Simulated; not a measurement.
In plane-wave PAW HSE06, K$_{2}$S in the anti-fluorite structure (Fm-3m) relaxes to a = 7.420 Å. K has 4 nearest neighbours from 3.21 Å (tetrahedral); S has 8 nearest neighbours from 3.21 Å (cubic).

It is gapped at this level: 3.29 eV (indirect). The valence maximum lies at X and the conduction minimum at Γ.

The bulk modulus is 19.6 GPa. Bader charges are K +0.78, S -1.56 e.

Measured, for comparison: a (Å) 7.391 [temperature not stated; as given in Syrotyuk, Shved, Condensed Matter Physics (2015), arXiv:1510.06546] against 7.420. The calculation is for a static lattice.

The HSE06 relaxation kept the symmetry of its start. The hybrid was solved on a coarse mesh, the path and, where they were found, the r²SCAN edge points; its band edges are the extreme levels among these.

Potentials: the later of the program's two PAW sets.
